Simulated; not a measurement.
# BCO (doublet): B2PLYP, RPA-PBE over a scan of the distance C1–B2, cc-pVDZ, part 2 of 2

Gaussian basis; cc-pVDZ, all electrons in the functionals, frozen cores in the correlation of double hybrids and RPA. The steps go on from the part before.

## (14) RPA-PBE, 1.375 Å

Input file in.yaml:

```yaml
crystal:
  periodic: [false, false, false]
  atoms:
    - {symbol: C, position_ang: [0.000000, 0.000000, 1.319300]}
    - {symbol: B, position_ang: [0.000000, 0.000000, -0.055700]}
    - {symbol: O, position_ang: [0.000000, 0.000000, -1.263600]}
basis:
  gaussian: {orbitals: cc-pVDZ}
magnetization: {spin_polarized: true, initial_magnetization: 1}
hamiltonian: {xc: {name: PBE}}
correlation: {method: rpa, electrons: outside_noble_gas}
```

On the command line:

```console
dft run in.yaml --threads 1 --pin off --events-out ev --progress --plain --max-ram 2393MiB
```

Output (excerpt; [...] marks lines left out):

```text
Functional definition: PBE
  name "PBE"
  cite "Perdew, Burke & Ernzerhof, Phys. Rev. Lett. 77, 3865 (1996) doi:10.1103/PhysRevLett.77.3865"
  parent pbe
[...]
393 factors; integrals over basis functions are off by at most 1.3e-3 eV
[...]
mean field -3750.76159540 eV, -137.8379462736 hartree, gradient 2.8e-6 eV, S^2 1.299834; 13 other end points of the search recorded, 0 dependent functions left out
3 core orbitals not correlated: weight in the atoms' cores, before any rotation towards them, 1.000 or more for the frozen orbitals, at most 0.000 for the correlated occupied ones
reference -3734.71884562 eV, -137.2483860932 hartree; 7, 6 occupied and 32, 33 virtual orbitals, 393 factors
Total energy: -3749.33851592 eV, -137.7856490670 hartree
```

It took 7.5 s on 1 thread of Intel Xeon Platinum 8488C, shared host.

From the report: ⟨S²⟩ of the determinant 1.300 (pure doublet: 0.75). The determinant is far from a pure spin state, so its energy mixes those of several spin states (harmless only where they are near-degenerate, as at dissociation).

## (15) RPA-PBE, 1.537 Å

Input file in.yaml:

```yaml
crystal:
  periodic: [false, false, false]
  atoms:
    - {symbol: C, position_ang: [0.000000, 0.000000, 1.427300]}
    - {symbol: B, position_ang: [0.000000, 0.000000, -0.109700]}
    - {symbol: O, position_ang: [0.000000, 0.000000, -1.317600]}
basis:
  gaussian: {orbitals: cc-pVDZ}
magnetization: {spin_polarized: true, initial_magnetization: 1}
hamiltonian: {xc: {name: PBE}}
correlation: {method: rpa, electrons: outside_noble_gas}
```

Launched as before.

Output (excerpt; [...] marks lines left out):

```text
Functional definition: PBE
  name "PBE"
  cite "Perdew, Burke & Ernzerhof, Phys. Rev. Lett. 77, 3865 (1996) doi:10.1103/PhysRevLett.77.3865"
  parent pbe
[...]
393 factors; integrals over basis functions are off by at most 1.2e-3 eV
[...]
mean field -3751.18733803 eV, -137.8535920264 hartree, gradient 2.5e-6 eV, S^2 1.118522; 12 other end points of the search recorded, 0 dependent functions left out
3 core orbitals not correlated: weight in the atoms' cores, before any rotation towards them, 1.000 or more for the frozen orbitals, at most 0.000 for the correlated occupied ones
reference -3735.31567031 eV, -137.2703189962 hartree; 7, 6 occupied and 32, 33 virtual orbitals, 393 factors
Total energy: -3749.98172018 eV, -137.8092863878 hartree
```

Run time: 4.2 s. Hardware: 1 thread of Intel Xeon Platinum 8488C, shared host.

From the report: ⟨S²⟩ of the determinant 1.119 (pure doublet: 0.75).

## (16) RPA-PBE, 1.730 Å

Input file in.yaml:

```yaml
crystal:
  periodic: [false, false, false]
  atoms:
    - {symbol: C, position_ang: [0.000000, 0.000000, 1.555967]}
    - {symbol: B, position_ang: [0.000000, 0.000000, -0.174033]}
    - {symbol: O, position_ang: [0.000000, 0.000000, -1.381933]}
basis:
  gaussian: {orbitals: cc-pVDZ}
magnetization: {spin_polarized: true, initial_magnetization: 1}
hamiltonian: {xc: {name: PBE}}
correlation: {method: rpa, electrons: outside_noble_gas}
```

The command is unchanged.

Output (excerpt; [...] marks lines left out):

```text
Functional definition: PBE
  name "PBE"
  cite "Perdew, Burke & Ernzerhof, Phys. Rev. Lett. 77, 3865 (1996) doi:10.1103/PhysRevLett.77.3865"
  parent pbe
[...]
393 factors; integrals over basis functions are off by at most 8.5e-4 eV
[...]
mean field -3750.91924190 eV, -137.8437396755 hartree, gradient 2.2e-6 eV, S^2 0.905023; 5 other end points of the search recorded, 0 dependent functions left out
3 core orbitals not correlated: weight in the atoms' cores, before any rotation towards them, 1.000 or more for the frozen orbitals, at most 0.000 for the correlated occupied ones
reference -3735.05731679 eV, -137.2608246792 hartree; 7, 6 occupied and 32, 33 virtual orbitals, 393 factors
Total energy: -3749.93190039 eV, -137.8074555444 hartree
```

Run time: 2.5 s. Hardware: 1 thread of Intel Xeon Platinum 8488C, shared host.

From the report: ⟨S²⟩ of the determinant 0.905 (pure doublet: 0.75).

From 1.537 Å: +1.1 kcal/mol.

## (17) RPA-PBE, 1.848 Å

Input file in.yaml:

```yaml
crystal:
  periodic: [false, false, false]
  atoms:
    - {symbol: C, position_ang: [0.000000, 0.000000, 1.634633]}
    - {symbol: B, position_ang: [0.000000, 0.000000, -0.213367]}
    - {symbol: O, position_ang: [0.000000, 0.000000, -1.421267]}
basis:
  gaussian: {orbitals: cc-pVDZ}
magnetization: {spin_polarized: true, initial_magnetization: 1}
hamiltonian: {xc: {name: PBE}}
correlation: {method: rpa, electrons: outside_noble_gas}
```

Launched as before.

Output (excerpt; [...] marks lines left out):

```text
Functional definition: PBE
  name "PBE"
  cite "Perdew, Burke & Ernzerhof, Phys. Rev. Lett. 77, 3865 (1996) doi:10.1103/PhysRevLett.77.3865"
  parent pbe
[...]
393 factors; integrals over basis functions are off by at most 7.9e-4 eV
[...]
mean field -3750.59743243 eV, -137.8319133955 hartree, gradient 2.5e-7 eV, S^2 0.789388; 5 other end points of the search recorded, 0 dependent functions left out
3 core orbitals not correlated: weight in the atoms' cores, before any rotation towards them, 1.000 or more for the frozen orbitals, at most 0.000 for the correlated occupied ones
reference -3734.68906215 eV, -137.2472915707 hartree; 7, 6 occupied and 32, 33 virtual orbitals, 393 factors
Total energy: -3749.72574213 eV, -137.7998793680 hartree
```

Wall time 3.2 s (1 thread of Intel Xeon Platinum 8488C, shared host).

From the report: ⟨S²⟩ of the determinant 0.789 (pure doublet: 0.75).

From 1.537 Å: +5.9 kcal/mol.

## (18) RPA-PBE, 2.087 Å

Input file in.yaml:

```yaml
crystal:
  periodic: [false, false, false]
  atoms:
    - {symbol: C, position_ang: [0.000000, 0.000000, 1.793967]}
    - {symbol: B, position_ang: [0.000000, 0.000000, -0.293033]}
    - {symbol: O, position_ang: [0.000000, 0.000000, -1.500933]}
basis:
  gaussian: {orbitals: cc-pVDZ}
magnetization: {spin_polarized: true, initial_magnetization: 1}
hamiltonian: {xc: {name: PBE}}
correlation: {method: rpa, electrons: outside_noble_gas}
```

Launched as before.

Output (excerpt; [...] marks lines left out):

```text
Functional definition: PBE
  name "PBE"
  cite "Perdew, Burke & Ernzerhof, Phys. Rev. Lett. 77, 3865 (1996) doi:10.1103/PhysRevLett.77.3865"
  parent pbe
[...]
393 factors; integrals over basis functions are off by at most 1.0e-3 eV
[...]
mean field -3749.84345989 eV, -137.8042054157 hartree, gradient 2.5e-6 eV, S^2 0.754049; 11 other end points of the search recorded, 0 dependent functions left out
3 core orbitals not correlated: weight in the atoms' cores, before any rotation towards them, 1.000 or more for the frozen orbitals, at most 0.000 for the correlated occupied ones
reference -3733.88527703 eV, -137.2177530126 hartree; 7, 6 occupied and 32, 33 virtual orbitals, 393 factors
Total energy: -3749.07936020 eV, -137.7761252701 hartree
```

Wall time 4.5 s (1 thread of Intel Xeon Platinum 8488C, shared host).

From the report: ⟨S²⟩ of the determinant 0.754 (pure doublet: 0.75).

From 1.537 Å: +20.8 kcal/mol.

## (19) RPA-PBE, 2.438 Å

Input file in.yaml:

```yaml
crystal:
  periodic: [false, false, false]
  atoms:
    - {symbol: C, position_ang: [0.000000, 0.000000, 2.027967]}
    - {symbol: B, position_ang: [0.000000, 0.000000, -0.410033]}
    - {symbol: O, position_ang: [0.000000, 0.000000, -1.617933]}
basis:
  gaussian: {orbitals: cc-pVDZ}
magnetization: {spin_polarized: true, initial_magnetization: 1}
hamiltonian: {xc: {name: PBE}}
correlation: {method: rpa, electrons: outside_noble_gas}
```

The command is unchanged.

Output (excerpt; [...] marks lines left out):

```text
Functional definition: PBE
  name "PBE"
  cite "Perdew, Burke & Ernzerhof, Phys. Rev. Lett. 77, 3865 (1996) doi:10.1103/PhysRevLett.77.3865"
  parent pbe
[...]
393 factors; integrals over basis functions are off by at most 8.1e-4 eV
[...]
mean field -3748.76780735 eV, -137.7646759141 hartree, gradient 2.9e-6 eV, S^2 0.768056; 14 other end points of the search recorded, 0 dependent functions left out
3 core orbitals not correlated: weight in the atoms' cores, before any rotation towards them, 1.000 or more for the frozen orbitals, at most 0.000 for the correlated occupied ones
reference -3732.64873290 eV, -137.1723108541 hartree; 7, 6 occupied and 32, 33 virtual orbitals, 393 factors
Total energy: -3748.12105219 eV, -137.7409081004 hartree
```

Wall time 7.5 s (1 thread of Intel Xeon Platinum 8488C, shared host).

From the report: ⟨S²⟩ of the determinant 0.768 (pure doublet: 0.75).

From 1.537 Å: +42.9 kcal/mol.

## (20) RPA-PBE, 2.890 Å

Input file in.yaml:

```yaml
crystal:
  periodic: [false, false, false]
  atoms:
    - {symbol: C, position_ang: [0.000000, 0.000000, 2.329300]}
    - {symbol: B, position_ang: [0.000000, 0.000000, -0.560700]}
    - {symbol: O, position_ang: [0.000000, 0.000000, -1.768600]}
basis:
  gaussian: {orbitals: cc-pVDZ}
magnetization: {spin_polarized: true, initial_magnetization: 1}
hamiltonian: {xc: {name: PBE}}
correlation: {method: rpa, electrons: outside_noble_gas}
```

Same command.

Output (excerpt; [...] marks lines left out):

```text
Functional definition: PBE
  name "PBE"
  cite "Perdew, Burke & Ernzerhof, Phys. Rev. Lett. 77, 3865 (1996) doi:10.1103/PhysRevLett.77.3865"
  parent pbe
[...]
393 factors; integrals over basis functions are off by at most 8.1e-4 eV
[...]
mean field -3747.76776525 eV, -137.7279250448 hartree, gradient 6.6e-6 eV, S^2 1.148781; 12 other end points of the search recorded, 0 dependent functions left out
3 core orbitals not correlated: weight in the atoms' cores, before any rotation towards them, 1.000 or more for the frozen orbitals, at most 0.000 for the correlated occupied ones
reference -3732.33789599 eV, -137.1608878083 hartree; 7, 6 occupied and 32, 33 virtual orbitals, 393 factors
Total energy: -3747.22698455 eV, -137.7080517205 hartree
```

Run time: 4.7 s. Hardware: 1 thread of Intel Xeon Platinum 8488C, shared host.

From the report: ⟨S²⟩ of the determinant 1.149 (pure doublet: 0.75).

From 1.537 Å: +63.5 kcal/mol.

## (21) RPA-PBE, 3.407 Å

Input file in.yaml:

```yaml
crystal:
  periodic: [false, false, false]
  atoms:
    - {symbol: C, position_ang: [0.000000, 0.000000, 2.673967]}
    - {symbol: B, position_ang: [0.000000, 0.000000, -0.733033]}
    - {symbol: O, position_ang: [0.000000, 0.000000, -1.940933]}
basis:
  gaussian: {orbitals: cc-pVDZ}
magnetization: {spin_polarized: true, initial_magnetization: 1}
hamiltonian: {xc: {name: PBE}}
correlation: {method: rpa, electrons: outside_noble_gas}
```

The command is unchanged.

Output (excerpt; [...] marks lines left out):

```text
Functional definition: PBE
  name "PBE"
  cite "Perdew, Burke & Ernzerhof, Phys. Rev. Lett. 77, 3865 (1996) doi:10.1103/PhysRevLett.77.3865"
  parent pbe
[...]
393 factors; integrals over basis functions are off by at most 8.1e-4 eV
[...]
mean field -3747.31790621 eV, -137.7113930300 hartree, gradient 1.9e-6 eV, S^2 1.555125; 14 other end points of the search recorded, 0 dependent functions left out
3 core orbitals not correlated: weight in the atoms' cores, before any rotation towards them, 1.000 or more for the frozen orbitals, at most 0.000 for the correlated occupied ones
reference -3732.81887008 eV, -137.1785632800 hartree; 7, 6 occupied and 32, 33 virtual orbitals, 393 factors
Total energy: -3746.90051080 eV, -137.6960540316 hartree
```

Wall time 4.6 s (1 thread of Intel Xeon Platinum 8488C, shared host).

From the report: ⟨S²⟩ of the determinant 1.555 (pure doublet: 0.75). The determinant is far from a pure spin state, so its energy mixes those of several spin states (harmless only where they are near-degenerate, as at dissociation).

From 1.537 Å: +71.1 kcal/mol.

## (22) RPA-PBE, 4.064 Å

Input file in.yaml:

```yaml
crystal:
  periodic: [false, false, false]
  atoms:
    - {symbol: C, position_ang: [0.000000, 0.000000, 3.111967]}
    - {symbol: B, position_ang: [0.000000, 0.000000, -0.952033]}
    - {symbol: O, position_ang: [0.000000, 0.000000, -2.159933]}
basis:
  gaussian: {orbitals: cc-pVDZ}
magnetization: {spin_polarized: true, initial_magnetization: 1}
hamiltonian: {xc: {name: PBE}}
correlation: {method: rpa, electrons: outside_noble_gas}
```

The command is unchanged.

Output (excerpt; [...] marks lines left out):

```text
Functional definition: PBE
  name "PBE"
  cite "Perdew, Burke & Ernzerhof, Phys. Rev. Lett. 77, 3865 (1996) doi:10.1103/PhysRevLett.77.3865"
  parent pbe
[...]
393 factors; integrals over basis functions are off by at most 8.1e-4 eV
[...]
mean field -3747.13851755 eV, -137.7048006182 hartree, gradient 2.2e-6 eV, S^2 1.704828; 13 other end points of the search recorded, 0 dependent functions left out
3 core orbitals not correlated: weight in the atoms' cores, before any rotation towards them, 1.000 or more for the frozen orbitals, at most 0.000 for the correlated occupied ones
reference -3733.03473050 eV, -137.1864960041 hartree; 7, 6 occupied and 32, 33 virtual orbitals, 393 factors
Total energy: -3746.83747640 eV, -137.6937375601 hartree
```

Run time: 4.6 s. Hardware: 1 thread of Intel Xeon Platinum 8488C, shared host.

From the report: ⟨S²⟩ of the determinant 1.705 (pure doublet: 0.75). The determinant is far from a pure spin state, so its energy mixes those of several spin states (harmless only where they are near-degenerate, as at dissociation).

From 1.537 Å: +72.5 kcal/mol.

## (23) RPA-PBE, 5.123 Å

Input file in.yaml:

```yaml
crystal:
  periodic: [false, false, false]
  atoms:
    - {symbol: C, position_ang: [0.000000, 0.000000, -3.817967]}
    - {symbol: B, position_ang: [0.000000, 0.000000, 1.305033]}
    - {symbol: O, position_ang: [0.000000, 0.000000, 2.512933]}
basis:
  gaussian: {orbitals: cc-pVDZ}
magnetization: {spin_polarized: true, initial_magnetization: 1}
hamiltonian: {xc: {name: PBE}}
correlation: {method: rpa, electrons: outside_noble_gas}
```

Launched as before.

Output (excerpt; [...] marks lines left out):

```text
Functional definition: PBE
  name "PBE"
  cite "Perdew, Burke & Ernzerhof, Phys. Rev. Lett. 77, 3865 (1996) doi:10.1103/PhysRevLett.77.3865"
  parent pbe
[...]
393 factors; integrals over basis functions are off by at most 8.1e-4 eV
[...]
mean field -3747.07579974 eV, -137.7024957814 hartree, gradient 3.8e-9 eV, S^2 1.755981; 16 other end points of the search recorded, 0 dependent functions left out
3 core orbitals not correlated: weight in the atoms' cores, before any rotation towards them, 1.000 or more for the frozen orbitals, at most 0.000 for the correlated occupied ones
reference -3733.18190769 eV, -137.1919046661 hartree; 7, 6 occupied and 32, 33 virtual orbitals, 393 factors
Total energy: -3746.87594291 eV, -137.6951511782 hartree
```

Wall time 9.5 s (1 thread of Intel Xeon Platinum 8488C, shared host).

From the report: ⟨S²⟩ of the determinant 1.756 (pure doublet: 0.75). The determinant is far from a pure spin state, so its energy mixes those of several spin states (harmless only where they are near-degenerate, as at dissociation).

From 1.537 Å: +71.6 kcal/mol.

## (24) The comparison

No level is safe as a reference over these points; UCCSD(T) serves as a yardstick only. It comes from earlier runs at the same points. Energies in kcal/mol, counted from 1.537 Å; blanks weren't run or aren't comparable.

```tsv
level	1.216 Å	1.375 Å	1.537 Å	1.730 Å	1.848 Å	2.087 Å	2.438 Å	2.890 Å	3.407 Å	4.064 Å	5.123 Å
UCCSD(T)	57.8	13.7	0.0	2.7	9.0	25.2	49.2	68.5	74.7	76.2	76.7
B2PLYP	56.0	11.3	0.0	5.5	12.8	30.2	57.7	75.4	81.5	83.7	84.4
RPA-PBE	62.9	14.8	0.0	1.1	5.9	20.8	42.9	63.5	71.1	72.5	71.6
```

Largest miss and mean time a point (UCCSD(T) took 13 s a point; shared hosts):

```tsv
level	largest miss (kcal/mol)	where	time a point
B2PLYP	+8.6	2.438 Å	4.3 s
RPA-PBE	-6.2	2.438 Å	5.7 s
```

## (25) Outcome

The summary covers parts 1 to 2.

| quantity | value |
| --- | --- |
| span of the UCCSD(T) curve | 76.7 kcal/mol |
| largest miss, B2PLYP | +8.6 kcal/mol (2.438 Å) |
| largest miss, RPA-PBE | -6.2 kcal/mol (2.438 Å) |

What this shows: Of the functionals, RPA-PBE keep the smallest largest miss at the points compared (at most 6.2 kcal/mol) and B2PLYP strays most (8.6 kcal/mol, at 2.438 Å). B2PLYP, RPA-PBE clearly break the spin symmetry at some points (⟨S²⟩ up to 1.02 above the pure value), so energy there is bought with a mixed spin. Functionals and the yardstick converge differently with the basis, so part of each miss in cc-pVDZ is the basis. The yardstick itself may be off where one determinant is a poor start.
